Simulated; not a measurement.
## RbAu: computed property card

RbAu:
```
RbAu
1.0
    4.09622     0.00000     0.00000
    0.00000     4.09622     0.00000
    0.00000     0.00000     4.09622
Rb Au
1 1
Direct
  0.50000   0.50000   0.50000
  0.00000   0.00000   0.00000
```

Space group Pm-3m (No. 221), CsCl type; conventional cell a = 4.0962 Å, b = 4.0962 Å, c = 4.0962 Å, α = 90.00°, β = 90.00°, γ = 90.00°.

Method: plane-wave PAW r²SCAN. Structure relaxed to zero pressure with the same functional. Other levels are named where they apply.

Cell and energy:

```
Quantity                                                      Result
-----------------------------------------------------  -------------
Volume per atom                                             34.37 Å³
Density                                                   6.82 g/cm³
Formation energy from the elements (no fitted shifts)  -302 meV/atom
```

Electronic structure:

```
Item                                                                                       Result
---------------------------------------------------------  --------------------------------------
Band gap                                                                       0.53 eV (indirect)
Valence-band maximum                                                                         at R
Conduction-band minimum                                               at X (3 equivalent valleys)
Smallest direct gap on the standard path                                                  1.91 eV
Electron effective mass                                    0.13, 0.50, 0.50 mₑ (principal values)
Electron effective mass with spin–orbit coupling           0.13, 0.50, 0.50 mₑ (principal values)
Hole effective mass                                                           0.18 mₑ (isotropic)
Hole effective mass with spin–orbit coupling                                  0.18 mₑ (isotropic)
HSE06 gap on the r²SCAN cell                                                              0.30 eV
Gap with spin–orbit coupling                                                              0.49 eV
Z2 indices of the occupied bands with spin–orbit coupling                                 0;(000)
```

Mechanics:

```
Quantity                                                                       Value
--------------------------------------------  --------------------------------------
Bulk modulus (Birch–Murnaghan fit)                                          16.0 GPa
Pressure derivative B′                                                           5.0
Elastic constants (relaxed ions, GPa)             C11 = 25.2, C12 = 11.4, C44 = 10.9
Mechanical stability                          stable (all eigenvalues of C positive)
Hill bulk and shear moduli                                          16.0 and 9.1 GPa
Young's modulus                                                             22.9 GPa
Poisson's ratio                                                                 0.26
Debye temperature from the elastic constants                                   117 K
```

Dielectric response:

```
Item                                                                     Value
--------------------------------------------------------  --------------------
Electronic dielectric constant ε∞ (DFPT)                                  5.40
Static dielectric constant ε0 (ions relaxed, cell fixed)                  8.46
Born charges (a third of the trace)                       Rb +1.15, Au -1.15 e
```

Phonons:

```
Item                                                                       Value
--------------------------------------------------  ----------------------------
Highest zone-centre frequency (without LO–TO term)                      72 cm^-1
Zone-centre stability                                     no imaginary mode at Γ
Dynamical stability on the path                     stable (no imaginary branch)
Zero-point energy                                                   9.9 meV/atom
Vibrational entropy at 300 K                             61.8 J/(K·mol of atoms)
```

Charges:

```
Item                         Result
-------------  --------------------
Bader charges  Rb +0.78, Au -0.78 e
```

Measured values beside these (the calculation is for a static lattice, so differences also hold thermal and zero-point effects unless the basis says static lattice):

```tsv
quantity	measured	r²SCAN	basis and source
gap (eV)	2.50	0.53 (0.49 with spin–orbit coupling); HSE06 0.30	room temperature; as given in M. J. van Setten, M. Giantomassi, X. Gonze et al., Physical review. B. (2017), arXiv:1709.07349
```

The workflow started from a Materials Project entry (that database holds measured and hypothetical structures alike); the Crystallography Open Database files this formula in space group No. 221, but the cells were not matched. Its standing as an ambient phase is unchecked. The cell was relaxed with r²SCAN under the symmetry of its start. The references are the lowest solids computed at this level, not always the standard phases. Spin–orbit coupling is left out wherever it is not named.

Potentials: the later of the program's two PAW sets.
